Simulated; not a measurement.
# BHCl2 (singlet): correlated methods under varied settings at a displaced geometry (v2)

Aim: run BHCl2 (singlet) at one geometry under a spread of methods and options, and see what each costs and gives.

Computed with an electronic-structure code, Gaussian basis. Level: the settings change from run to run.

19 further runs of the same task are left out: 2 for a known fault of the program, 7 that didn't finish, 10 set aside as unsound or not needed.

**1. The geometry**

The geometry is a PBE0/def2-TZVP stationary point (not a proven minimum) with its atoms shifted at random (size 0.100 Å).

4 atoms, charge 0, spin multiplicity 1.

Atoms are counted from 1 here; the program's logs count them from 0.

Bond lengths: B1–Cl2 1.736 Å, B1–Cl3 1.728 Å, B1–H4 1.266 Å. Angles: Cl2–B1–Cl3 120.5°, Cl2–B1–H4 120.9°, Cl3–B1–H4 117.8°.

**2. HF/def2-mTZVP**

The input, in.yaml:

```yaml
crystal:
  periodic: [false, false, false]
  atoms:
    - {symbol: B, position_ang: [0.108544, -0.712665, -0.006695]}
    - {symbol: Cl, position_ang: [-0.056330, 0.152999, -1.502542]}
    - {symbol: Cl, position_ang: [0.020291, 0.120576, 1.504159]}
    - {symbol: H, position_ang: [0.103399, -1.978709, 0.014932]}
basis:
  gaussian: {orbitals: def2-mTZVP}
magnetization: {spin_polarized: false}
hamiltonian: {xc: hf}
output: {forces: true, orbitals: {seedname: orbitals}}
```

Launch:

```
$ dft run in.yaml --threads 1 --pin off --events-out ev --progress --plain --max-ram 2393MiB
```

Output:

```text
Functional definition: HF
  name "HF"
  cite "Fock, Z. Phys. 61, 126 (1930) doi:10.1007/BF01340294"
  parent pbe
  exchange = exact_x
  correlation = 0
583 factors; integrals over basis functions are off by at most 1.1e-3 eV
mean field evaluation 1: about -25696.2939 eV, gradient 1.5e1 eV
mean field evaluation 2: about -25696.3346 eV, gradient 1.5e1 eV
mean field evaluation 4: about -25697.2050 eV, gradient 1.9e0 eV
mean field evaluation 8: about -25697.2234 eV, gradient 3.8e-4 eV
mean field -25697.22340249 eV, -944.3555418377 hartree, gradient 2.5e-5 eV, S^2 0.000000; 0 other end points of the search recorded, 0 dependent functions left out
the calculation of the forces begins
reference -25697.22340249 eV, -944.3555418377 hartree; 20, 20 occupied and 46, 46 virtual orbitals, 583 factors
Total energy: -25697.22340249 eV, -944.3555418377 hartree
Atom 0 at     0.108544    -0.712665    -0.006695 Å, force    -0.661615    -2.439901    -0.009617 eV/Å
Atom 1 at    -0.056330     0.152999    -1.502542 Å, force     0.185142     0.079198    -0.366077 eV/Å
Atom 2 at     0.020291     0.120576     1.504159 Å, force     0.186726     0.310048     0.565366 eV/Å
Atom 3 at     0.103399    -1.978709     0.014932 Å, force     0.289747     2.050655    -0.189672 eV/Å
Dipole moment:     0.043801    -0.147764    -0.000523 e Å
```

It took 0.6 s on 1 thread of Arm Neoverse V1, shared host.

**3. CCSDT(Q) on RHF/6-31G**

Edit in.yaml of step 2 so:

```diff
@@ -8,5 +8,4 @@
 basis:
-  gaussian: {orbitals: def2-mTZVP}
+  gaussian: {orbitals: 6-31G}
 magnetization: {spin_polarized: false}
-hamiltonian: {xc: hf}
-output: {forces: true, orbitals: {seedname: orbitals}}
+correlation: {method: ccsdt_q, electrons: outside_noble_gas}
```

Same command.

Output (excerpt; [...] marks lines left out):

```text
Functional definition: HF
  name "HF"
  cite "Fock, Z. Phys. 61, 126 (1930) doi:10.1007/BF01340294"
  parent pbe
[...]
771 factors; integrals over basis functions are off by at most 1.5e-7 eV
[...]
mean field -25693.97597648 eV, -944.2362011331 hartree, gradient 2.6e-6 eV, S^2 0.000000; 0 other end points of the search recorded, 0 dependent functions left out
11 core orbitals not correlated: weight in the atoms' cores, before any rotation towards them, 1.000 or more for the frozen orbitals, at most 0.000 for the correlated occupied ones
reference -25693.97597648 eV, -944.2362011331 hartree; 9, 9 occupied and 17, 17 virtual orbitals, 771 factors
second order -3.76305402 eV of doubles, -0.00000000 eV of singles
cycle   1  -4.08527853 eV  change   -3.2e-1 eV  update   8.4e-2
[...]
cycle  13  -4.43923068 eV  change   -1.7e-6 eV  update   7.0e-7
perturbative correction 0.00254131 eV, 0.0000933916 hartree
Total energy: -25698.41266584 eV, -944.3992464600 hartree
```

It took 4.5 s on 1 thread of Arm Neoverse V1, shared host.

From the report: correlation -4.4367 eV; T1 0.014; largest double amplitude 0.05.

**4. BCCD on RHF/def2-mTZVP**

Edit in.yaml of step 3 so:

```diff
@@ -8,4 +8,4 @@
 basis:
-  gaussian: {orbitals: 6-31G}
+  gaussian: {orbitals: def2-mTZVP}
 magnetization: {spin_polarized: false}
-correlation: {method: ccsdt_q, electrons: outside_noble_gas}
+correlation: {method: bccd, electrons: outside_noble_gas}
```

Launched as before.

Output (excerpt; [...] marks lines left out):

```text
Functional definition: HF
  name "HF"
  cite "Fock, Z. Phys. 61, 126 (1930) doi:10.1007/BF01340294"
  parent pbe
[...]
583 factors; integrals over basis functions are off by at most 1.1e-3 eV
[...]
mean field -25697.22340249 eV, -944.3555418377 hartree, gradient 7.0e-6 eV, S^2 0.000000; 0 other end points of the search recorded, 0 dependent functions left out
11 core orbitals not correlated: weight in the atoms' cores, before any rotation towards them, 1.000 or more for the frozen orbitals, at most 0.000 for the correlated occupied ones
reference -25697.22340249 eV, -944.3555418377 hartree; 9, 9 occupied and 46, 46 virtual orbitals, 583 factors
second order -9.75311181 eV of doubles, -0.00000000 eV of singles
cycle   1  -10.27672107 eV  change   -5.2e-1 eV  update   7.0e-2
[...]
cycle   9  -10.51070941 eV  change    4.6e-8 eV  update   1.2e-5
Total energy: -25707.73411189 eV, -944.7418032840 hartree
```

Run time: 1.4 s. Hardware: 1 thread of Arm Neoverse V1, shared host.

From the report: correlation -10.5107 eV; largest double amplitude 0.03.

**5. BCCD on UHF/cc-pVDZ**

Edit in.yaml of step 4 so:

```diff
@@ -8,4 +8,4 @@
 basis:
-  gaussian: {orbitals: def2-mTZVP}
-magnetization: {spin_polarized: false}
-correlation: {method: bccd, electrons: outside_noble_gas}
+  gaussian: {orbitals: cc-pVDZ}
+magnetization: {spin_polarized: true, initial_magnetization: 0}
+correlation: {method: bccd, electrons: outside_noble_gas, diis_vectors: 4}
```

The command is unchanged.

Output (excerpt; [...] marks lines left out):

```text
Functional definition: HF
  name "HF"
  cite "Fock, Z. Phys. 61, 126 (1930) doi:10.1007/BF01340294"
  parent pbe
[...]
563 factors; integrals over basis functions are off by at most 1.2e-3 eV
[...]
mean field -25697.05220737 eV, -944.3492505333 hartree, gradient 5.0e-6 eV, S^2 0.000000; 0 other end points of the search recorded, 0 dependent functions left out
11 core orbitals not correlated: weight in the atoms' cores, before any rotation towards them, 1.000 or more for the frozen orbitals, at most 0.000 for the correlated occupied ones
reference -25697.05220737 eV, -944.3492505333 hartree; 9, 9 occupied and 35, 35 virtual orbitals, 563 factors
second order -9.63511831 eV of doubles, -0.00000000 eV of singles
cycle   1  -10.23931934 eV  change   -6.0e-1 eV  update   7.0e-2
[...]
cycle   9  -10.47692736 eV  change   -2.1e-5 eV  update   1.1e-5
Total energy: -25707.52913473 eV, -944.7342705121 hartree
```

Run time: 2.2 s. Hardware: 1 thread of Arm Neoverse V1, shared host.

From the report: ⟨S²⟩ of the determinant 0.000 (pure singlet: 0.00); correlation -10.4769 eV; largest double amplitude 0.03.

**6. CCSDT(Q)/B/STO-3G**

Edit in.yaml of step 5 so:

```diff
@@ -8,4 +8,6 @@
 basis:
-  gaussian: {orbitals: cc-pVDZ}
+  gaussian: {orbitals: STO-3G}
 magnetization: {spin_polarized: true, initial_magnetization: 0}
-correlation: {method: bccd, electrons: outside_noble_gas, diis_vectors: 4}
+hamiltonian: {xc: {name: B3LYP}}
+correlation: {method: ccsdt_q_b, electrons: outside_noble_gas}
+output: {forces: true}
```

Launched as before.

Output (excerpt; [...] marks lines left out):

```text
Functional definition: B3LYP
  name "B3LYP"
  cite "Stephens, Devlin, Chabalowski & Frisch, J. Phys. Chem. 98, 11623 (1994) doi:10.1021/j100096a001"
  cite "Becke, Phys. Rev. A 38, 3098 (1988) doi:10.1103/PhysRevA.38.3098"
  cite "Lee, Yang & Parr, Phys. Rev. B 37, 785 (1988) doi:10.1103/PhysRevB.37.785"
  cite "Vosko, Wilk & Nusair, Can. J. Phys. 58, 1200 (1980) doi:10.1139/p80-159"
[...]
412 factors; integrals over basis functions are off by at most 5.9e-8 eV
[...]
mean field -25458.19765595 eV, -935.5715076700 hartree, gradient 1.3e-6 eV, S^2 0.000000; 0 other end points of the search recorded, 0 dependent functions left out
11 core orbitals not correlated: weight in the atoms' cores, before any rotation towards them, 1.000 or more for the frozen orbitals, at most 0.000 for the correlated occupied ones
reference -25419.94452515 eV, -934.1657310420 hartree; 9, 9 occupied and 4, 4 virtual orbitals, 412 factors
second order -1.71056137 eV of doubles, -0.19582058 eV of singles
cycle   1  -1.90113699 eV  change   -1.9e-2 eV  update   7.6e-2
[...]
cycle  11  -2.16712738 eV  change    6.3e-7 eV  update   1.8e-6
perturbative correction 0.00000049 eV, 0.0000000180 hartree
[...]
Total energy: -25422.11165203 eV, -934.2453714861 hartree
Atom 0 at     0.108544    -0.712665    -0.006695 Å, force    -0.495823    -3.424223    -0.072132 eV/Å
Atom 1 at    -0.056330     0.152999    -1.502542 Å, force     0.084165     0.554660    -1.317948 eV/Å
Atom 2 at     0.020291     0.120576     1.504159 Å, force     0.131052     0.806068     1.587967 eV/Å
Atom 3 at     0.103399    -1.978709     0.014932 Å, force     0.280605     2.063495    -0.197887 eV/Å
Dipole moment:     0.054170    -0.172973    -0.001434 e Å
```

It took 33 s on 1 thread of Arm Neoverse V1, shared host; peak memory 0.85 GiB.

From the report: ⟨S²⟩ of the determinant 0.000 (pure singlet: 0.00); correlation -2.1671 eV; T1 0.009; largest double amplitude 0.05. The orbitals are Kohn-Sham ones, so correlation energy and T1 don't compare with those on Hartree-Fock orbitals.

**7. All runs side by side**

Where basis and cores are those of an earlier RCCSDT(Q)/cc-pVDZ run (-25707.8497 eV), and the state is the same kind, the miss against it is given.

```csv
level,correlated,functions,energy (eV),from RCCSDT(Q) (meV),time
HF/def2-mTZVP,,66,-25697.2234,,0.6 s
CCSDT(Q) on RHF/6-31G,outside noble gas,37,-25698.4127,,4.5 s
BCCD on RHF/def2-mTZVP,outside noble gas,66,-25707.7341,,1.4 s
BCCD on UHF/cc-pVDZ,outside noble gas,55,-25707.5291,320.6,2.2 s
CCSDT(Q)/B/STO-3G (on B3LYP orbitals),outside noble gas,24,-25422.1117,,33 s
```

**8. Outcome**

| quantity | value |
| --- | --- |
| runs | 5 |
| quickest | HF/def2-mTZVP, 0.6 s |
| slowest | CCSDT(Q)/B/STO-3G (on B3LYP orbitals), 33 s |

Total energies in different bases, with other cores or another treatment of relativity can't be set against each other. CCSDT(Q)/B/STO-3G (on B3LYP orbitals) took 55 times as long as HF/def2-mTZVP; the jobs differ in more than the method.
